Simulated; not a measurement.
**Question.** CaF2 (fluorite, space group No. 225) is relaxed with plane-wave PAW PBE. What lattice parameters of the conventional cell result?

**Answer.** a = 5.511 Å.

**Question.** Is it a metal or does it have a gap at this level?

**Answer.** A gap of 7.14 eV, indirect.

Measured, for comparison: gap (eV) 11.80 [indirect; temperature not stated; as given in E. Cadelano, G. Cappellini, The European Physical Journal B (2011), arXiv:1107.5962] against 7.14; a (Å) 5.466 [temperature not stated; as given in M. Råsander, M. A. Moram, The Journal of Chemical Physics (2015), arXiv:1505.02379] against 5.511. The calculation is for a static lattice.

Space group Fm-3m (fluorite). The cell was relaxed with PBE under the symmetry of its start.

Potentials: the later of the program's two PAW sets.
